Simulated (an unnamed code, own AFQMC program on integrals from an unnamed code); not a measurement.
# AlBH₂ (singlet): AFQMC on the coupled-cluster ladder at angle Al2–B1–H3 = 137.7°, cc-pVDZ

Aim: compute AlBH₂ (singlet) with auxiliary-field quantum Monte Carlo on the same integrals as coupled cluster, and set the energies side by side.

Method: cc-pVDZ, frozen cores; program: unnamed code, Gaussian basis, and an in-house AFQMC program on its integrals; all values are calculated.

To be run: PBE (unrestricted); r2SCAN (unrestricted); PBE0 (unrestricted); B3LYP (unrestricted); wB97M-V (unrestricted); B2PLYP (unrestricted); CCSD(T) on RHF; CCSDT(Q) on RHF; Phaseless AFQMC, CISD trial on RHF; Phaseless AFQMC, single-determinant trial on RHF; Free-projection AFQMC, CISD trial on RHF; Free-projection AFQMC, CID trial on RHF; UHF; CCSD(T) on UHF; CCSDT(Q) on UHF; Phaseless AFQMC, CISD trial on UHF; Phaseless AFQMC, single-determinant trial on UHF; Free-projection AFQMC, CISD trial on UHF; Free-projection AFQMC, CID trial on UHF.

22 further runs of the same task are left out: 11 that didn't finish, 11 set aside as unsound or not needed.

## Step 1: The system

The geometry derives from a PBE0/def2-TZVP stationary point (not a proven minimum). One angle is set to the value named; bond lengths are kept.

4 atoms, charge 0, spin multiplicity 1.

Atoms are counted from 1 here; the program's logs count them from 0.

Bond lengths: B1–Al2 2.055 Å, B1–H3 1.197 Å, Al2–H4 1.595 Å. Angles: Al2–B1–H3 137.7°, B1–Al2–H4 128.5°.

## Step 2: PBE (unrestricted)

The input, in.yaml:

```yaml
crystal:
  periodic: [false, false, false]
  atoms:
    - {symbol: B, position_ang: [0.000000, -0.264258, 1.423257]}
    - {symbol: Al, position_ang: [0.000000, 0.126519, -0.594175]}
    - {symbol: H, position_ang: [0.000000, 0.358366, 2.445783]}
    - {symbol: H, position_ang: [0.000000, -0.910750, -1.805951]}
basis:
  gaussian: {orbitals: cc-pVDZ}
magnetization: {spin_polarized: true, initial_magnetization: 0}
hamiltonian: {xc: {name: PBE}}
output: {orbitals: {seedname: orbitals}}
```

Command:

```sh
$ dft run in.yaml --threads 1 --pin off --events-out ev --progress --plain --max-ram 1382MiB
```

What it wrote:

```text
Functional definition: PBE
  name "PBE"
  cite "Perdew, Burke & Ernzerhof, Phys. Rev. Lett. 77, 3865 (1996) doi:10.1103/PhysRevLett.77.3865"
  parent pbe
  parameter kappa = 0.804
  parameter beta = 0.06672455060314922
  exchange = pbe_x(kappa = kappa, mu = beta*pi^2/3)
  correlation = pbe_c(beta = beta)
523 factors; their error is unknown
mean field evaluation 1: about -7291.9463 eV, gradient 2.0e1 eV
mean field evaluation 2: about -7260.4031 eV, gradient 4.6e1 eV
mean field evaluation 4: about -7296.3746 eV, gradient 2.4e0 eV
mean field evaluation 8: about -7296.4153 eV, gradient 5.0e-2 eV
mean field evaluation 16: about -7296.4813 eV, gradient 4.8e-1 eV
mean field evaluation 32: about -7296.4467 eV, gradient 1.4e-1 eV
mean field evaluation 64: about -7296.4153 eV, gradient 2.4e-6 eV
mean field evaluation 96: about -7296.5018 eV, gradient 1.8e0 eV
mean field -7296.61931040 eV, -268.1458138311 hartree, gradient 2.5e-5 eV, S^2 0.751702; 13 other end points of the search recorded, 0 dependent functions left out
reference -7296.61934512 eV, -268.1458151069 hartree; 10, 10 occupied and 32, 32 virtual orbitals, 523 factors
Total energy: -7296.61934512 eV, -268.1458151069 hartree
```

Run time: 4.2 s. Hardware: 1 thread of Intel Xeon Platinum 8488C (Sapphire Rapids), shared host.

From the report: ⟨S²⟩ of the determinant 0.752 (pure singlet: 0.00). The determinant is far from a pure spin state, so its energy mixes those of several spin states (harmless only where they are near-degenerate, as at dissociation).

## Step 3: r2SCAN (unrestricted)

Edit in.yaml of step 2 so:

```diff
@@ -10,3 +10,2 @@
 magnetization: {spin_polarized: true, initial_magnetization: 0}
-hamiltonian: {xc: {name: PBE}}
-output: {orbitals: {seedname: orbitals}}
+hamiltonian: {xc: {name: r2SCAN}}
```

The command is unchanged.

What it wrote, shortened:

```text
Functional definition: r2SCAN
  name "r2SCAN"
  cite "Furness, Kaplan, Ning, Perdew & Sun, J. Phys. Chem. Lett. 11, 8208 (2020) doi:10.1021/acs.jpclett.0c02405"
  cite "Furness, Kaplan, Ning, Perdew & Sun, J. Phys. Chem. Lett. 11, 9248 (2020) doi:10.1021/acs.jpclett.0c03077"
  parent r2scan
[...]
523 factors; their error is unknown
[...]
mean field -7300.41037820 eV, -268.2851330030 hartree, gradient 1.9e-5 eV, S^2 0.857501; 15 other end points of the search recorded, 0 dependent functions left out
reference -7300.41039151 eV, -268.2851334920 hartree; 10, 10 occupied and 32, 32 virtual orbitals, 523 factors
Total energy: -7300.41039151 eV, -268.2851334920 hartree
```

Run time: 11 s. Hardware: 1 thread of Intel Xeon Platinum 8488C (Sapphire Rapids), shared host.

From the report: ⟨S²⟩ of the determinant 0.858 (pure singlet: 0.00). The determinant is far from a pure spin state, so its energy mixes those of several spin states (harmless only where they are near-degenerate, as at dissociation).

## Step 4: PBE0 (unrestricted)

Edit in.yaml of step 3 so:

```diff
@@ -10,2 +10,3 @@
 magnetization: {spin_polarized: true, initial_magnetization: 0}
-hamiltonian: {xc: {name: r2SCAN}}
+hamiltonian: {xc: {name: PBE0}}
+output: {orbitals: {seedname: orbitals}}
```

Same command.

What it wrote, shortened:

```text
Functional definition: PBE0
  name "PBE0"
  cite "Adamo & Barone, J. Chem. Phys. 110, 6158 (1999) doi:10.1063/1.478522"
  cite "Perdew, Burke & Ernzerhof, Phys. Rev. Lett. 77, 3865 (1996) doi:10.1103/PhysRevLett.77.3865"
  parent pbe
[...]
401 factors; integrals over basis functions are off by at most 1.1e-3 eV
[...]
mean field -7297.42003606 eV, -268.1752399561 hartree, gradient 4.8e-6 eV, S^2 0.776472; 10 other end points of the search recorded, 0 dependent functions left out
reference -7297.42006212 eV, -268.1752409138 hartree; 10, 10 occupied and 32, 32 virtual orbitals, 401 factors
Total energy: -7297.42006212 eV, -268.1752409138 hartree
```

It took 4.2 s on 1 thread of Intel Xeon Platinum 8488C (Sapphire Rapids), shared host.

From the report: ⟨S²⟩ of the determinant 0.776 (pure singlet: 0.00). The determinant is far from a pure spin state, so its energy mixes those of several spin states (harmless only where they are near-degenerate, as at dissociation).

## Step 5: B3LYP (unrestricted)

Edit in.yaml of step 4 so:

```diff
@@ -10,3 +10,2 @@
 magnetization: {spin_polarized: true, initial_magnetization: 0}
-hamiltonian: {xc: {name: PBE0}}
-output: {orbitals: {seedname: orbitals}}
+hamiltonian: {xc: {name: B3LYP}}
```

Same command.

What it wrote, shortened:

```text
Functional definition: B3LYP
  name "B3LYP"
  cite "Stephens, Devlin, Chabalowski & Frisch, J. Phys. Chem. 98, 11623 (1994) doi:10.1021/j100096a001"
  cite "Becke, Phys. Rev. A 38, 3098 (1988) doi:10.1103/PhysRevA.38.3098"
  cite "Lee, Yang & Parr, Phys. Rev. B 37, 785 (1988) doi:10.1103/PhysRevB.37.785"
  cite "Vosko, Wilk & Nusair, Can. J. Phys. 58, 1200 (1980) doi:10.1139/p80-159"
[...]
401 factors; integrals over basis functions are off by at most 1.1e-3 eV
[...]
mean field -7302.38037607 eV, -268.3575290894 hartree, gradient 1.4e-5 eV, S^2 0.675155; 12 other end points of the search recorded, 0 dependent functions left out
reference -7302.38058601 eV, -268.3575368045 hartree; 10, 10 occupied and 32, 32 virtual orbitals, 401 factors
Total energy: -7302.38058601 eV, -268.3575368045 hartree
```

It took 5.5 s on 1 thread of Intel Xeon Platinum 8488C (Sapphire Rapids), shared host.

From the report: ⟨S²⟩ of the determinant 0.675 (pure singlet: 0.00). The determinant is far from a pure spin state, so its energy mixes those of several spin states (harmless only where they are near-degenerate, as at dissociation).

## Step 6: wB97M-V (unrestricted)

Edit in.yaml of step 5 so:

```diff
@@ -10,2 +10,3 @@
 magnetization: {spin_polarized: true, initial_magnetization: 0}
-hamiltonian: {xc: {name: B3LYP}}
+hamiltonian: {xc: {name: wB97M-V}}
+output: {orbitals: {seedname: orbitals}}
```

Launched as before.

What it wrote, shortened:

```text
Functional definition: wB97M-V
  name "wB97M-V"
  cite "Mardirossian & Head-Gordon, J. Chem. Phys. 144, 214110 (2016) doi:10.1063/1.4952647"
  cite "Becke, J. Chem. Phys. 107, 8554 (1997) doi:10.1063/1.475007"
  cite "Vydrov & Van Voorhis, J. Chem. Phys. 133, 244103 (2010) doi:10.1063/1.3521275"
  # Of w^i u^j: cxij and so on, Table III.
[...]
  gx(w, u) = 1 - cx + cx01*u + cx10*w
  gss(w, u) = css00 + css04*u^4 + css10*w + css20*w^2 + css43*w^4*u^3
  gos(w, u) = cos00 + cos10*w + (cos20 + cos21*u)*w^2 + (cos60 + cos61*u)*w^6
[...]
      + integral(e_c_pw_mod_opposite_spin*gos(b97_w_opposite, b97_u_opposite)) + vv10(b, c)
401 factors; integrals over basis functions are off by at most 1.1e-3 eV
151 factors; integrals over basis functions are off by at most 1.8e-5 eV
[...]
mean field -7300.38392073 eV, -268.2841607087 hartree, gradient 7.7e-6 eV, S^2 0.365265; 7 other end points of the search recorded, 0 dependent functions left out
reference -7300.38395999 eV, -268.2841621515 hartree; 10, 10 occupied and 32, 32 virtual orbitals, 401 factors
Total energy: -7300.38395999 eV, -268.2841621515 hartree
```

It took 10 s on 1 thread of Intel Xeon Platinum 8488C (Sapphire Rapids), shared host.

From the report: ⟨S²⟩ of the determinant 0.365 (pure singlet: 0.00).

## Step 7: B2PLYP (unrestricted)

Edit in.yaml of step 6 so:

```diff
@@ -10,3 +10,3 @@
 magnetization: {spin_polarized: true, initial_magnetization: 0}
-hamiltonian: {xc: {name: wB97M-V}}
-output: {orbitals: {seedname: orbitals}}
+hamiltonian: {xc: {name: B2PLYP}}
+correlation: {electrons: outside_noble_gas}
```

The command is unchanged.

What it wrote, shortened:

```text
Functional definition: B2PLYP
  name "B2PLYP"
  cite "Grimme, J. Chem. Phys. 124, 034108 (2006) doi:10.1063/1.2148954"
  cite "Becke, Phys. Rev. A 38, 3098 (1988) doi:10.1103/PhysRevA.38.3098"
  cite "Lee, Yang & Parr, Phys. Rev. B 37, 785 (1988) doi:10.1103/PhysRevB.37.785"
[...]
401 factors; integrals over basis functions are off by at most 1.1e-3 eV
[...]
mean field -7296.16774235 eV, -268.1292190113 hartree, gradient 2.5e-6 eV, S^2 0.770334; 12 other end points of the search recorded, 0 dependent functions left out
6 core orbitals not correlated: weight in the atoms' cores, before any rotation towards them, 1.000 or more for the frozen orbitals, at most 0.000 for the correlated occupied ones
reference -7296.16787523 eV, -268.1292238946 hartree; 4, 4 occupied and 32, 32 virtual orbitals, 401 factors
second order -4.22854139 eV of doubles, -0.00000000 eV of singles
Total energy: -7297.30958141 eV, -268.1711808228 hartree
```

Run time: 6 s. Hardware: 1 thread of Intel Xeon Platinum 8488C (Sapphire Rapids), shared host.

From the report: ⟨S²⟩ of the determinant 0.770 (pure singlet: 0.00). The determinant is far from a pure spin state, so its energy mixes those of several spin states (harmless only where they are near-degenerate, as at dissociation).

## Step 8: CCSD(T) on RHF

Edit in.yaml of step 7 so:

```diff
@@ -9,4 +9,3 @@
   gaussian: {orbitals: cc-pVDZ}
-magnetization: {spin_polarized: true, initial_magnetization: 0}
-hamiltonian: {xc: {name: B2PLYP}}
-correlation: {electrons: outside_noble_gas}
+magnetization: {spin_polarized: false}
+correlation: {method: ccsd_t, electrons: outside_noble_gas, hamiltonian_folder: ham}
```

The command is unchanged.

What it wrote, shortened:

```text
Functional definition: HF
  name "HF"
  cite "Fock, Z. Phys. 61, 126 (1930) doi:10.1007/BF01340294"
  parent pbe
[...]
401 factors; integrals over basis functions are off by at most 1.1e-3 eV
[...]
mean field -7282.15641277 eV, -267.6143121463 hartree, gradient 1.0e-6 eV, S^2 0.000000; 1 other end points of the search recorded, 0 dependent functions left out; unrestricted orbitals would lower it
determinant -7282.15641277 eV, -267.6143121463 hartree, with singles and doubles -7286.91391490 eV, -267.7891471247 hartree
determinant -7280.45088710 eV, -267.5516352342 hartree, with singles and doubles -7285.24953091 eV, -267.7279821413 hartree
6 core orbitals not correlated: weight in the atoms' cores, before any rotation towards them, 1.000 or more for the frozen orbitals, at most 0.000 for the correlated occupied ones
reference -7282.15641277 eV, -267.6143121463 hartree; 4, 4 occupied and 32, 32 virtual orbitals, 401 factors
second order -3.67533104 eV of doubles, -0.00000000 eV of singles
cycle   1  -4.75750813 eV  change   -6.0e-6 eV  update   1.4e-3
[...]
cycle   9  -4.75745287 eV  change    1.9e-6 eV  update   1.5e-6
perturbative correction -0.20288648 eV, -0.0074559408 hartree
Total energy: -7287.11675212 eV, -267.7966012553 hartree
```

It took 0.48 s on 1 thread of Intel Xeon Platinum 8488C (Sapphire Rapids), shared host.

From the report: correlation -4.9603 eV; T1 0.026; largest double amplitude 0.24.

This run also writes the integrals to the folder ham.

## Step 9: CCSDT(Q) on RHF

Edit in.yaml of step 8 so:

```diff
@@ -10,2 +10,2 @@
 magnetization: {spin_polarized: false}
-correlation: {method: ccsd_t, electrons: outside_noble_gas, hamiltonian_folder: ham}
+correlation: {method: ccsdt_q, electrons: outside_noble_gas}
```

The command is unchanged.

What it wrote, shortened:

```text
Functional definition: HF
  name "HF"
  cite "Fock, Z. Phys. 61, 126 (1930) doi:10.1007/BF01340294"
  parent pbe
[...]
768 factors; integrals over basis functions are off by at most 1.8e-7 eV
[...]
mean field -7282.15643373 eV, -267.6143129166 hartree, gradient 1.1e-6 eV, S^2 0.000000; 1 other end points of the search recorded, 0 dependent functions left out; unrestricted orbitals would lower it
determinant -7282.15643373 eV, -267.6143129166 hartree, with singles and doubles -7286.91394029 eV, -267.7891480578 hartree
determinant -7280.45091576 eV, -267.5516362874 hartree, with singles and doubles -7285.24956300 eV, -267.7279833207 hartree
6 core orbitals not correlated: weight in the atoms' cores, before any rotation towards them, 1.000 or more for the frozen orbitals, at most 0.000 for the correlated occupied ones
reference -7282.15643373 eV, -267.6143129166 hartree; 4, 4 occupied and 32, 32 virtual orbitals, 768 factors
second order -3.67536881 eV of doubles, -0.00000000 eV of singles
cycle   1  -4.35660221 eV  change   -6.8e-1 eV  update   1.0e-1
[...]
cycle  21  -5.00227397 eV  change    3.8e-9 eV  update   5.2e-7
perturbative correction -0.01567550 eV, -0.0005760638 hartree
Total energy: -7287.17438319 eV, -267.7987191581 hartree
```

It took 2.4 s on 1 thread of Intel Xeon Platinum 8488C (Sapphire Rapids), shared host.

From the report: correlation -5.0179 eV; T1 0.027; largest double amplitude 0.28.

## Step 10: Phaseless AFQMC, CISD trial on RHF

It reads the integrals that the CCSD(T) run on this determinant wrote.

Command:

```sh
$ afqmc ham --method phaseless --trial cisd --walkers 70 --populations 1 --least-time 40 --time-step 0.005 --steps-per-block 50 --equilibration-blocks 28 --max-blocks 300 --target-error 0.00034 --factor-cut 1e-05 --seed 9054 --release-times 0.24,0.51,0.99,1.62,2.4 --release-step 0.03 --release-every 4 --taylor-order 6
```

What it wrote:

```text
orbitals 36  electrons 4 4  factors 270 of 401
reference energy -267.61431215 Eh
CCSD correlation -0.17483303 Eh in 13 cycles, weight of the determinant in the CISD state 0.8322
energy of the start -267.789145 Eh
 block  time / (1/Eh)  mean weight  energy / Eh
     1     0.250  0.9988  -267.786862
     2     0.500  1.0005  -267.787015
     3     0.750  1.0002  -267.787981
     4     1.000  1.0003  -267.788325
     5     1.250  1.0005  -267.788835
     6     1.500  1.0000  -267.790616
     7     1.750  1.0007  -267.795240
     8     2.000  1.0013  -267.792351
     9     2.250  0.9995  -267.796161
    10     2.500  0.9995  -267.798578
    17     4.250  1.0003  -267.796759
    25     6.250  0.9993  -267.793081
    33     8.250  0.9968  -267.800350
    41    10.250  1.0004  -267.793074
    49    12.250  1.0018  -267.795844
    57    14.250  1.0010  -267.795735
    65    16.250  1.0001  -267.799267
    73    18.250  1.0009  -267.798328
    81    20.250  0.9997  -267.798198
    89    22.250  1.0012  -267.812063
    97    24.250  1.0012  -267.806086
   105    26.250  1.0002  -267.791715
   113    28.250  1.0012  -267.793457
   121    30.250  0.9998  -267.808004
   129    32.250  0.9983  -267.809736
   137    34.250  1.0012  -267.800606
   145    36.250  1.0006  -267.795652
   153    38.250  1.0011  -267.801484
   161    40.250  0.9998  -267.798424
   169    42.250  0.9985  -267.792998
   177    44.250  1.0030  -267.802489
   185    46.250  0.9985  -267.796588
   193    48.250  1.0017  -267.798318
   201    50.250  0.9938  -267.795508
   209    52.250  1.0014  -267.793578
   217    54.250  0.9994  -267.806113
   225    56.250  1.0009  -267.793881
   233    58.250  1.0007  -267.788997
   241    60.250  1.0004  -267.797769
   249    62.250  1.0001  -267.799460
   257    64.250  0.9992  -267.812241
   265    66.250  1.0005  -267.802406
   273    68.250  0.9986  -267.825505
   281    70.250  0.9990  -267.791789
   289    72.250  0.9999  -267.794703
   297    74.250  1.0010  -267.794138
   305    76.250  0.9999  -267.798751
   313    78.250  1.0000  -267.799651
   321    80.250  0.9991  -267.795182
blocks merged  error / Eh  count
     1  0.000304  300
     2  0.000395  150
     4  0.000494  75
     8  0.000623  37
    16  0.000592  18
    32  0.000680  9
released: time / (1/Eh)  energy / Eh  error  mean overlap
  0.24  -267.798828  0.000595  0.9771
  0.51  -267.798927  0.000412  0.9748
  0.99  -267.798434  0.000481  0.9890
  1.62  -267.799168  0.000692  0.9831
  2.40  -267.799761  0.000578  0.9807
energy -267.799082 +/- 0.000623 Eh
```

Hardware: 1 thread of Intel Xeon Platinum 8488C (Sapphire Rapids), shared host.

Energy -7287.1842 ± 0.0169 eV. Caveats: constraint bias not in the error; error above the target.

## Step 11: Phaseless AFQMC, single-determinant trial on RHF

It reads the integrals that the CCSD(T) run on this determinant wrote.

Command:

```sh
$ afqmc ham --method phaseless --trial hf --walkers 140 --populations 1 --least-time 40 --time-step 0.005 --steps-per-block 20 --equilibration-blocks 112 --max-blocks 600 --target-error 0.00102 --factor-cut 1e-05 --seed 2093 --taylor-order 6
```

What it wrote:

```text
orbitals 36  electrons 4 4  factors 270 of 401
reference energy -267.61431215 Eh
CCSD correlation -0.17483303 Eh in 13 cycles, weight of the determinant in the CISD state 0.8322
energy of the start -267.614312 Eh
 block  time / (1/Eh)  mean weight  energy / Eh
     1     0.100  0.9992  -267.637356
     2     0.200  1.0012  -267.658698
     3     0.300  1.0010  -267.674649
     4     0.400  1.0018  -267.690764
     5     0.500  1.0002  -267.705016
     6     0.600  1.0004  -267.715842
     7     0.700  1.0008  -267.718286
     8     0.800  1.0015  -267.726246
     9     0.900  1.0020  -267.727418
    10     1.000  0.9998  -267.733723
    18     1.800  1.0000  -267.766243
    35     3.500  0.9994  -267.780901
    52     5.200  0.9998  -267.800579
    69     6.900  1.0013  -267.788519
    86     8.600  0.9997  -267.788065
   103    10.300  0.9991  -267.780565
   120    12.000  0.9994  -267.777168
   137    13.700  0.9994  -267.783518
   154    15.400  0.9991  -267.841023
   171    17.100  1.0014  -267.795412
   188    18.800  0.9992  -267.798628
   205    20.500  1.0012  -267.781947
   222    22.200  0.9989  -267.784995
   239    23.900  1.0008  -267.793039
   256    25.600  0.9988  -267.803536
   273    27.300  0.9997  -267.790705
   290    29.000  0.9992  -267.760543
   307    30.700  0.9995  -267.764810
   324    32.400  1.0001  -267.783345
   341    34.100  0.9989  -267.797535
   358    35.800  1.0003  -267.778751
   375    37.500  0.9991  -267.770744
   392    39.200  1.0004  -267.779879
   409    40.900  1.0026  -267.788636
   426    42.600  0.9999  -267.785305
   443    44.300  1.0010  -267.796558
   460    46.000  0.9998  -267.785477
   477    47.700  0.9995  -267.782289
   494    49.400  0.9991  -267.789900
   511    51.100  0.9984  -267.876606
   528    52.800  0.9994  -267.789910
   545    54.500  1.0007  -267.777316
   562    56.200  0.9997  -267.783367
   579    57.900  0.9996  -267.793022
   596    59.600  0.9985  -267.796095
   613    61.300  1.0001  -267.790728
   630    63.000  0.9989  -267.777770
   647    64.700  1.0002  -267.813670
   664    66.400  0.9993  -267.782918
   681    68.100  0.9997  -267.788459
   698    69.800  1.0015  -267.797345
blocks merged  error / Eh  count
     1  0.000644  600
     2  0.000858  300
     4  0.001079  150
     8  0.001247  75
    16  0.001543  37
    32  0.001964  18
    64  0.002433  9
energy -267.792827 +/- 0.001964 Eh
```

Energy -7287.0141 ± 0.0534 eV. The run doesn't count as converged. Caveats: constraint bias not in the error; error not settled; error above the target. The error still grows with block length (0.0420 to 0.0662 eV), so the bar may be too small.

## Step 12: Free-projection AFQMC, CISD trial on RHF

It reads the integrals that the CCSD(T) run on this determinant wrote.

Command:

```sh
$ afqmc ham --method free --trial cisd --walkers 70 --time-step 0.03 --max-blocks 80 --target-error 0.00034 --factor-cut 1e-05 --seed 1358 --times 0,0.3,0.6,1.2,1.8,2.4,3.6,4.8,6 --taylor-order 8
```

What it wrote:

```text
orbitals 36  electrons 4 4  factors 270 of 401
reference energy -267.61431215 Eh
CCSD correlation -0.17483303 Eh in 13 cycles, weight of the determinant in the CISD state 0.8322
repeat  energy at the last time / Eh  error
    10  -267.799272  0.001093
    20  -267.800454  0.001626
    30  -267.800599  0.001073
    40  -267.799821  0.000998
    50  -267.799685  0.000955
    60  -267.799655  0.000891
    70  -267.799490  0.000815
    80  -267.799244  0.000820
time / (1/Eh)  energy / Eh  error  mean overlap
  0.00  -267.788905  0.000155  1.2035
  0.30  -267.792497  0.000210  1.2090
  0.60  -267.794618  0.000233  1.2121
  1.20  -267.796428  0.000272  1.2204
  1.80  -267.797664  0.000331  1.2138
  2.40  -267.798796  0.000344  1.1971
  3.60  -267.798505  0.000400  1.2285
  4.80  -267.799068  0.000523  1.2436
  6.00  -267.799244  0.000820  1.2596
energy -267.799244 +/- 0.000820 Eh
```

Hardware: 1 thread of Intel Xeon Platinum 8488C (Sapphire Rapids), shared host.

Energy -7287.1887 ± 0.0223 eV. Caveats: remainder of the start not in the error; error above the target.

[end of part 1 of 2]
